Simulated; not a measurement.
**SnSe (Pnma, No. 62)**

Calculation: HSE06 (plane waves, PAW).

Run with plane-wave cutoff 500 eV, 2×6×6 k mesh (along the axes of the cell as run), gaussian smearing 0.02 eV, scalar-relativistic PAW data made under PBE.

Cell: relaxed with r²SCAN: a = 11.670 Å, b = 4.122 Å, c = 4.703 Å, α = 90.00°, β = 90.00°, γ = 90.00°.

- band gap: 1.19 eV (on the SCF k mesh)

Measured, for comparison: band gap 0.91 eV (temperature not stated, not corrected to a static lattice, compiled measured gap; kind and temperature not stated; as tabulated in Kothakonda et al. (2022), arXiv:2208.02841).

Note: the cell comes from a level without a dispersion term, which matters for the spacing of layers, chains or molecules; cell and atoms aren't relaxed at this level (largest force component 0.03 eV/Å, pressure -0.4 GPa).

Spin–orbit coupling is not included.

Computing time: roughly 40 core-minutes.
